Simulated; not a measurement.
# SiF+ (triplet): one geometry, many settings

What do other methods and options give for SiF+ (triplet) at this geometry, and how long do they take?

Computed with an electronic-structure code, Gaussian basis. Level: the settings change from run to run.

19 further runs of the same task are left out: 6 for a known fault of the program, 7 that didn't finish, 6 set aside as unsound or not needed.

## Step 1: The system

The geometry is a PBE0/def2-TZVP stationary point (not a proven minimum).

2 atoms, charge 1, spin multiplicity 3.

Atoms are counted from 1 here; the program's logs count them from 0.

Bond lengths: Si1–F2 1.555 Å.

Geometry (Å):

```
Si    0.0000    0.0000    0.0000
F     0.0000    0.0000    1.5548
```

## Step 2: CCSDT(Q)/B on ROHF/def2-SVP

in.yaml reads:

```yaml
crystal:
  periodic: [false, false, false]
  atoms:
    - {symbol: Si, position_ang: [0.000000, 0.000000, 0.000000]}
    - {symbol: F, position_ang: [0.000000, 0.000000, 1.554800]}
basis:
  gaussian: {orbitals: def2-SVP}
total_charge: 1
magnetization: {spin_polarized: false, initial_magnetization: 2}
correlation: {method: ccsdt_q_b, electrons: outside_noble_gas}
scf: {lower_state_search: off}
```

Launch:

```
dft run in.yaml --threads 1 --pin off --events-out ev --progress --plain --max-ram 2393MiB
```

Standard output (excerpt; [...] marks lines left out):

```text
Functional definition: HF
  name "HF"
  cite "Fock, Z. Phys. 61, 126 (1930) doi:10.1007/BF01340294"
  parent pbe
[...]
468 factors; integrals over basis functions are off by at most 1.8e-7 eV
[...]
mean field -10552.10806978 eV, -387.7828190887 hartree, gradient 2.6e-6 eV, S^2 2.000000; 0 other end points of the search recorded, 0 dependent functions left out
6 core orbitals not correlated: weight in the atoms' cores, before any rotation towards them, 1.000 or more for the frozen orbitals, at most 0.000 for the correlated occupied ones
reference -10552.10806978 eV, -387.7828190887 hartree; 6, 4 occupied and 20, 22 virtual orbitals, 468 factors
second order -6.01344736 eV of doubles, -0.01649340 eV of singles
cycle   1  -5.93914416 eV  change    9.1e-2 eV  update   8.7e-2
[...]
cycle  18  -6.33331265 eV  change    3.7e-7 eV  update   6.7e-7
perturbative correction -0.00947884 eV, -0.0003483410 hartree
Total energy: -10558.45086127 eV, -388.0159123766 hartree
Checks for a lower state left out: stability, starts, cluster_reference, orbital_swaps, neighbouring_geometries, increment
```

Wall time 16 s (1 thread of Intel Xeon at 2.50GHz, shared host).

From the report: correlation -6.3428 eV; T1 0.026; largest double amplitude 0.03.

## Step 3: NEVPT2(4,6)/def2-mTZVP

in.yaml reads:

```yaml
crystal:
  periodic: [false, false, false]
  atoms:
    - {symbol: Si, position_ang: [0.000000, 0.000000, 0.000000]}
    - {symbol: F, position_ang: [0.000000, 0.000000, 1.554800]}
basis:
  gaussian: {orbitals: def2-mTZVP}
total_charge: 1
magnetization: {spin_polarized: false, initial_magnetization: 2}
correlation: {method: sc_nevpt2, electrons: valence, active_space: {window: {electrons: 4, orbitals: 6}, states: [{multiplicity: 3, weights: [0.5, 1]}]}}
```

The command is unchanged.

Standard output (excerpt; [...] marks lines left out):

```text
Functional definition: HF
  name "HF"
  cite "Fock, Z. Phys. 61, 126 (1930) doi:10.1007/BF01340294"
  parent pbe
[...]
585 factors; integrals over basis functions are off by at most 1.4e-7 eV
[...]
mean field -10558.29777659 eV, -388.0102866184 hartree, gradient 2.0e-6 eV, S^2 2.000000; 8 other end points of the search recorded, 0 dependent functions left out
reference -10558.29777659 eV, -388.0102866184 hartree; 12, 10 occupied and 29, 31 virtual orbitals, 585 factors
state -10558.85410177 eV, -388.0307311918 hartree
state -10558.85410177 eV, -388.0307311918 hartree
state -10558.85410177 eV, -388.0307311918 hartree; corrected -10564.55044153 eV, -388.2400678169 hartree
state -10558.85410177 eV, -388.0307311918 hartree; corrected -10564.55044153 eV, -388.2400678169 hartree
state -10558.82772120 eV, -388.0297617237 hartree
state -10558.82772120 eV, -388.0297617237 hartree
state -10558.82772120 eV, -388.0297617237 hartree; corrected -10564.54729462 eV, -388.2399521700 hartree
state -10558.82772120 eV, -388.0297617237 hartree; corrected -10564.54729462 eV, -388.2399521700 hartree
state -10558.85410177 eV, -388.0307311918 hartree; corrected -10564.55044153 eV, -388.2400678169 hartree
state -10558.85410177 eV, -388.0307311918 hartree; corrected -10564.55044153 eV, -388.2400678169 hartree
an earlier search ended where averaged states of different weights were degenerate, so these states were given the mean of their weights and the orbitals were optimised with it
Total energy: -10564.55044153 eV, -388.2400678169 hartree
```

It took 23 s on 1 thread of Intel Xeon at 2.50GHz, shared host.

From the report: 56 determinants; active occupations (of the averaged states) 1.98, 1.00, 0.50, 0.50, 0.01, 0.00.

## Step 4: NEVPT4(SD)(4,5)/cc-pVDZ

in.yaml reads:

```yaml
crystal:
  periodic: [false, false, false]
  atoms:
    - {symbol: Si, position_ang: [0.000000, 0.000000, 0.000000]}
    - {symbol: F, position_ang: [0.000000, 0.000000, 1.554800]}
basis:
  gaussian: {orbitals: cc-pVDZ}
total_charge: 1
magnetization: {spin_polarized: false, initial_magnetization: 2}
correlation: {method: fic_nevpt4_sd, electrons: outside_noble_gas, active_space: {window: {electrons: 4, orbitals: 5}}}
```

Launched as before.

Standard output (excerpt; [...] marks lines left out):

```text
Functional definition: HF
  name "HF"
  cite "Fock, Z. Phys. 61, 126 (1930) doi:10.1007/BF01340294"
  parent pbe
[...]
314 factors; integrals over basis functions are off by at most 8.1e-4 eV
[...]
mean field -10556.85076718 eV, -387.9571100036 hartree, gradient 9.8e-6 eV, S^2 2.000000; 8 other end points of the search recorded, 0 dependent functions left out
reference -10556.85076718 eV, -387.9571100036 hartree; 12, 10 occupied and 20, 22 virtual orbitals, 314 factors
state -10557.43828457 eV, -387.9787008692 hartree
state -10557.43828457 eV, -387.9787008692 hartree; corrected -10563.10806476 eV, -388.1870614480 hartree
state -10557.40951768 eV, -387.9776437055 hartree
state -10557.40951768 eV, -387.9776437055 hartree; corrected -10563.12396043 eV, -388.1876456033 hartree
state -10557.40951768 eV, -387.9776437055 hartree; corrected -10563.12396043 eV, -388.1876456033 hartree
WARN: the results are in doubt because another end's mean lies 0.029 eV lower, and its corrected mean 0.016 eV higher
Total energy: -10563.12396043 eV, -388.1876456033 hartree
In doubt: another end's mean lies 0.029 eV lower, and its corrected mean 0.016 eV higher
```

Run time: 15 s. Hardware: 1 thread of Intel Xeon at 2.50GHz, shared host.

From the report: 100 determinants; active occupations 1.98, 1.00, 1.00, 0.02, 0.00. The program marks this result as in doubt; its last lines say why.

## Step 5: CCSD on ROHF/cc-pVTZ

in.yaml reads:

```yaml
crystal:
  periodic: [false, false, false]
  atoms:
    - {symbol: Si, position_ang: [0.000000, 0.000000, 0.000000]}
    - {symbol: F, position_ang: [0.000000, 0.000000, 1.554800]}
basis:
  gaussian: {orbitals: cc-pVTZ}
total_charge: 1
magnetization: {spin_polarized: false, initial_magnetization: 2}
correlation: {method: ccsd, electrons: outside_noble_gas, diis_vectors: 1}
output: {forces: true}
```

Same command.

Standard output (excerpt; [...] marks lines left out):

```text
Functional definition: HF
  name "HF"
  cite "Fock, Z. Phys. 61, 126 (1930) doi:10.1007/BF01340294"
  parent pbe
[...]
395 factors; integrals over basis functions are off by at most 1.1e-3 eV
[...]
mean field -10558.56138156 eV, -388.0199739225 hartree, gradient 2.7e-6 eV, S^2 2.000000; 8 other end points of the search recorded, 0 dependent functions left out
[...]
determinant -10558.56138156 eV, -388.0199739225 hartree, with singles and doubles -10566.58767491 eV, -388.3149347624 hartree
determinant -10554.65053441 eV, -387.8762529405 hartree, with singles and doubles -10562.51417365 eV, -388.1652363523 hartree
determinant -10554.41488932 eV, -387.8675931433 hartree, with singles and doubles -10562.28317100 eV, -388.1567471617 hartree
6 core orbitals not correlated: weight in the atoms' cores, before any rotation towards them, 1.000 or more for the frozen orbitals, at most 0.000 for the correlated occupied ones
reference -10558.56138156 eV, -388.0199739225 hartree; 6, 4 occupied and 52, 54 virtual orbitals, 395 factors
second order -7.95942398 eV of doubles, -0.01652643 eV of singles
cycle   1  -8.03256727 eV  change   -8.8e-1 eV  update   2.1e-2
[...]
cycle  21  -8.06489017 eV  change    1.6e-7 eV  update   1.6e-6
[...]
Total energy: -10566.62627173 eV, -388.3163531697 hartree
Atom 0 at     0.000000     0.000000     0.000000 Å, force    -0.000000    -0.000000    -0.113021 eV/Å
Atom 1 at     0.000000     0.000000     1.554800 Å, force     0.000000     0.000000     0.113021 eV/Å
Dipole moment:     0.000000     0.000000    -0.820295 e Å
```

Run time: 24 s. Hardware: 1 thread of Intel Xeon at 2.50GHz, shared host.

From the report: correlation -8.0649 eV; T1 0.024; largest double amplitude 0.03.

## Step 6: CISD/cc-pVTZ

in.yaml, as its differences from that of step 5:

```diff
@@ -9,3 +9,3 @@
 magnetization: {spin_polarized: false, initial_magnetization: 2}
-correlation: {method: ccsd, electrons: outside_noble_gas, diis_vectors: 1}
-output: {forces: true}
+correlation: {active_space: {ras: {orbitals: [4, 2, 52], electrons: 10, max_holes: 2, max_particles: 2}, fixed_orbitals: true}}
+accuracy: high
```

Launched as before.

Standard output (excerpt; [...] marks lines left out):

```text
Functional definition: HF
  name "HF"
  cite "Fock, Z. Phys. 61, 126 (1930) doi:10.1007/BF01340294"
  parent pbe
[...]
887 factors; integrals over basis functions are off by at most 3.9e-9 eV
[...]
mean field -10558.56143336 eV, -388.0199758259 hartree, gradient 1.8e-8 eV, S^2 2.000000; 8 other end points of the search recorded, 0 dependent functions left out
reference -10558.56143336 eV, -388.0199758259 hartree; 12, 10 occupied and 52, 54 virtual orbitals, 887 factors
state -10566.27412266 eV, -388.3034119300 hartree
Total energy: -10566.27412266 eV, -388.3034119300 hartree
```

It took 23 s on 1 thread of Intel Xeon at 2.50GHz, shared host.

From the report: 98,224 determinants.

## Step 7: CCSD(T) on ROHF/cc-pVTZ

in.yaml reads:

```yaml
crystal:
  periodic: [false, false, false]
  atoms:
    - {symbol: Si, position_ang: [0.000000, 0.000000, 0.000000]}
    - {symbol: F, position_ang: [0.000000, 0.000000, 1.554800]}
basis:
  gaussian: {orbitals: cc-pVTZ, point_charges: [{charge: 1.00, position_ang: [3.429, 0.660, -0.792]}]}
total_charge: 1
magnetization: {spin_polarized: false, initial_magnetization: 2}
correlation: {method: ccsd_t, electrons: outside_noble_gas}
accuracy: high
```

Same command.

Standard output (excerpt; [...] marks lines left out):

```text
Functional definition: HF
  name "HF"
  cite "Fock, Z. Phys. 61, 126 (1930) doi:10.1007/BF01340294"
  parent pbe
[...]
887 factors; integrals over basis functions are off by at most 3.9e-9 eV
[...]
mean field -10554.75931152 eV, -387.8802504255 hartree, gradient 2.7e-8 eV, S^2 2.000000; 8 other end points of the search recorded, 0 dependent functions left out
[...]
determinant -10554.75931152 eV, -387.8802504255 hartree, with singles and doubles -10562.81677672 eV, -388.1763568101 hartree
determinant -10554.35214663 eV, -387.8652873918 hartree, with singles and doubles -10562.42319837 eV, -388.1618930726 hartree
determinant -10554.75931152 eV, -387.8802504255 hartree, with singles and doubles -10562.86249539 eV, -388.1780369402 hartree
determinant -10554.35214663 eV, -387.8652873918 hartree, with singles and doubles -10562.46892977 eV, -388.1635736706 hartree
6 core orbitals not correlated: weight in the atoms' cores, before any rotation towards them, 1.000 or more for the frozen orbitals, at most 0.000 for the correlated occupied ones
reference -10554.75931152 eV, -387.8802504255 hartree; 6, 4 occupied and 52, 54 virtual orbitals, 887 factors
second order -8.00155216 eV of doubles, -0.01772766 eV of singles
cycle   1  -8.10318430 eV  change   -4.3e-7 eV  update   2.3e-6
[...]
cycle  15  -8.10318428 eV  change   9.5e-11 eV  update  4.1e-10
perturbative correction -0.28483757 eV, -0.0104675878 hartree
Total energy: -10563.14733337 eV, -388.1885045430 hartree
```

Run time: 44 s. Hardware: 1 thread of Intel Xeon at 2.50GHz, shared host; peak memory 0.34 GiB.

From the report: correlation -8.3880 eV; T1 0.026; largest double amplitude 0.03.

## Step 8: CCSDT(Q)/B on UHF/def2-SVP

in.yaml reads:

```yaml
crystal:
  periodic: [false, false, false]
  atoms:
    - {symbol: Si, position_ang: [0.000000, 0.000000, 0.000000]}
    - {symbol: F, position_ang: [0.000000, 0.000000, 1.554800]}
basis:
  gaussian: {orbitals: def2-SVP}
total_charge: 1
magnetization: {spin_polarized: true, initial_magnetization: 2}
correlation: {method: ccsdt_q_b, electrons: outside_noble_gas}
```

Same command.

Standard output (excerpt; [...] marks lines left out):

```text
Functional definition: HF
  name "HF"
  cite "Fock, Z. Phys. 61, 126 (1930) doi:10.1007/BF01340294"
  parent pbe
[...]
468 factors; integrals over basis functions are off by at most 1.8e-7 eV
[...]
mean field -10552.13821114 eV, -387.7839267633 hartree, gradient 1.1e-6 eV, S^2 2.002908; 8 other end points of the search recorded, 0 dependent functions left out
determinant -10552.13821114 eV, -387.7839267633 hartree, with singles and doubles -10558.29278756 eV, -388.0101032751 hartree
determinant -10548.41469245 eV, -387.6470899754 hartree, with singles and doubles -10554.10348688 eV, -387.8561493144 hartree
determinant -10548.16868564 eV, -387.6380493918 hartree, with singles and doubles -10553.86908614 eV, -387.8475352461 hartree
6 core orbitals not correlated: weight in the atoms' cores, before any rotation towards them, 1.000 or more for the frozen orbitals, at most 0.000 for the correlated occupied ones
reference -10552.13821114 eV, -387.7839267633 hartree; 6, 4 occupied and 20, 22 virtual orbitals, 468 factors
second order -6.00984526 eV of doubles, -0.00000000 eV of singles
cycle   1  -5.91907313 eV  change    9.1e-2 eV  update   8.6e-2
[...]
cycle  18  -6.30390468 eV  change    2.2e-7 eV  update   6.9e-7
perturbative correction -0.00977690 eV, -0.0003592943 hartree
Total energy: -10558.45189272 eV, -388.0159502818 hartree
```

Wall time 19 s (1 thread of Intel Xeon at 2.50GHz, shared host).

From the report: ⟨S²⟩ of the determinant 2.003 (pure triplet: 2.00); correlation -6.3137 eV; T1 0.023; largest double amplitude 0.04.

## Step 9: MP2 on UHF/STO-3G

in.yaml reads:

```yaml
crystal:
  periodic: [false, false, false]
  atoms:
    - {symbol: Si, position_ang: [0.000000, 0.000000, 0.000000]}
    - {symbol: F, position_ang: [0.000000, 0.000000, 1.554800]}
basis:
  gaussian: {orbitals: STO-3G}
total_charge: 1
magnetization: {spin_polarized: true, initial_magnetization: 2}
correlation: {method: mp2, electrons: valence}
```

Same command.

Standard output (excerpt; [...] marks lines left out):

```text
Functional definition: HF
  name "HF"
  cite "Fock, Z. Phys. 61, 126 (1930) doi:10.1007/BF01340294"
  parent pbe
[...]
162 factors; integrals over basis functions are off by at most 2.6e-5 eV
[...]
mean field -10430.04962637 eV, -383.2972540277 hartree, gradient 2.9e-6 eV, S^2 2.014191; 10 other end points of the search recorded, 0 dependent functions left out
6 core orbitals not correlated: weight in the atoms' cores, before any rotation towards them, 1.000 or more for the frozen orbitals, at most 0.000 for the correlated occupied ones
reference -10430.04962637 eV, -383.2972540277 hartree; 6, 4 occupied and 2, 4 virtual orbitals, 162 factors
second order -1.11892688 eV of doubles, -0.00000000 eV of singles
Total energy: -10431.16855325 eV, -383.3383738319 hartree
```

Run time: 1.1 s. Hardware: 1 thread of Intel Xeon at 2.50GHz, shared host.

From the report: ⟨S²⟩ of the determinant 2.014 (pure triplet: 2.00).

## Step 10: CCSDT(Q) on UHF/def2-SVP

in.yaml reads:

```yaml
crystal:
  periodic: [false, false, false]
  atoms:
    - {symbol: Si, position_ang: [0.000000, 0.000000, 0.000000]}
    - {symbol: F, position_ang: [0.000000, 0.000000, 1.554800]}
basis:
  gaussian: {orbitals: def2-SVP, fitting: {mean_field: def2-universal-jkfit}}
total_charge: 1
magnetization: {spin_polarized: true, initial_magnetization: 2}
correlation: {method: ccsdt_q, electrons: valence}
scf: {lower_state_search: light}
```

Launched as before.

Standard output (excerpt; [...] marks lines left out):

```text
Functional definition: HF
  name "HF"
  cite "Fock, Z. Phys. 61, 126 (1930) doi:10.1007/BF01340294"
  parent pbe
[...]
205 factors; integrals over basis functions are off by at most 8.7e-2 eV
[...]
mean field -10552.13592397 eV, -387.7838427112 hartree, gradient 8.7e-7 eV, S^2 2.002908; 8 other end points of the search recorded, 0 dependent functions left out
determinant -10552.13592397 eV, -387.7838427112 hartree, with singles and doubles -10558.29156062 eV, -388.0100581859 hartree
determinant -10548.41236980 eV, -387.6470046196 hartree, with singles and doubles -10554.10188906 eV, -387.8560905959 hartree
determinant -10548.16634654 eV, -387.6379634312 hartree, with singles and doubles -10553.86748715 eV, -387.8474764846 hartree
6 core orbitals not correlated: weight in the atoms' cores, before any rotation towards them, 1.000 or more for the frozen orbitals, at most 0.000 for the correlated occupied ones
reference -10552.13592397 eV, -387.7838427112 hartree; 6, 4 occupied and 20, 22 virtual orbitals, 205 factors
second order -6.01061227 eV of doubles, -0.00000000 eV of singles
cycle   1  -5.92005491 eV  change    9.1e-2 eV  update   8.6e-2
[...]
cycle  18  -6.30496927 eV  change    1.8e-7 eV  update   6.9e-7
perturbative correction -0.01470455 eV, -0.0005403821 hartree
Total energy: -10558.45559778 eV, -388.0160864402 hartree
```

Run time: 14 s. Hardware: 1 thread of Intel Xeon at 2.50GHz, shared host.

From the report: ⟨S²⟩ of the determinant 2.003 (pure triplet: 2.00); correlation -6.3197 eV; T1 0.023; largest double amplitude 0.04.

## Step 11: All runs side by side

Where basis and cores are those of an earlier UCCSDT(Q)/cc-pVTZ run (-10566.9256 eV), and the state is the same kind, the miss against it is given. † marks a result that the program doubts.

| level | correlated | functions | energy (eV) | from UCCSDT(Q) (meV) | time |
| --- | --- | --- | --- | --- | --- |
| CCSDT(Q)/B on ROHF/def2-SVP | outside noble gas | 32 | -10558.4509 |  | 16 s |
| NEVPT2(4,6)/def2-mTZVP (mean of several states) | valence | 41 | -10564.5504 |  | 23 s |
| NEVPT4(SD)(4,5)/cc-pVDZ † | outside noble gas | 32 | -10563.1240 |  | 15 s |
| CCSD on ROHF/cc-pVTZ | outside noble gas | 64 | -10566.6263 | 299.3 | 24 s |
| CISD/cc-pVTZ | outside noble gas | 64 | -10566.2741 | 651.5 | 23 s |
| CCSD(T) on ROHF/cc-pVTZ (beside a point charge) | outside noble gas | 64 | -10563.1473 |  | 44 s |
| CCSDT(Q)/B on UHF/def2-SVP | outside noble gas | 32 | -10558.4519 |  | 19 s |
| MP2 on UHF/STO-3G | valence | 14 | -10431.1686 |  | 1.1 s |
| CCSDT(Q) on UHF/def2-SVP | valence | 32 | -10558.4556 |  | 14 s |

## Step 12: Results

| quantity | value |
| --- | --- |
| runs | 9 |
| quickest | MP2 on UHF/STO-3G, 1.1 s |
| slowest | CCSD(T) on ROHF/cc-pVTZ (beside a point charge), 44 s |

Total energies in different bases, with other cores or another treatment of relativity can't be set against each other. CCSD(T) on ROHF/cc-pVTZ (beside a point charge) took 40 times as long as MP2 on UHF/STO-3G; the jobs differ in more than the method. Among the correlated runs with a miss given, it spans +299 to +651 meV.
